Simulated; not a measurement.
Question: Si₂Mo (MoSi2 or CaC2 type, space group No. 139) is relaxed with r²SCAN (plane waves, PAW). What lattice parameters of the conventional cell result?

Answer: a = 3.202 Å, c = 7.820 Å.

Question: Give the free coordinates with the occupied sites.

Answer: In one choice of origin and axes:

```json
[
 {"atom": "Si", "site": "4e", "symmetry": "4mm", "x": "0.0000", "y": "0.0000", "z": "0.3353"},
 {"atom": "Mo", "site": "2a", "symmetry": "4/mmm", "x": "0.0000", "y": "0.0000", "z": "0.0000"}
]
```

Question: Is it a metal or does it have a gap at this level?

Answer: No gap at this level.

Measured, for comparison: a (Å) 3.205 [temperature not stated; as given in Orest Pavlosiuk, Przemysław Wojciech Swatek, Jian-Ping Wang et al., Physical review. B. (2022), arXiv:2202.05362] against 3.202; c (Å) 7.845 [temperature not stated; as given in Orest Pavlosiuk, Przemysław Wojciech Swatek, Jian-Ping Wang et al., Physical review. B. (2022), arXiv:2202.05362] against 7.820. The calculation is for a static lattice.

Space group I4/mmm (MoSi2 or CaC2 type). Symmetry was held in the r²SCAN relaxation; of distortions, only those at the zone centre were tested. No spin polarisation was allowed. Scalar-relativistic: spin–orbit coupling is off unless named, which matters more the heavier the elements.

Potentials: the earlier of the program's two PAW sets. The files were generated under PBE; for other functionals the program regenerates the frozen cores, and for LDA and PBEsol the local potential too.
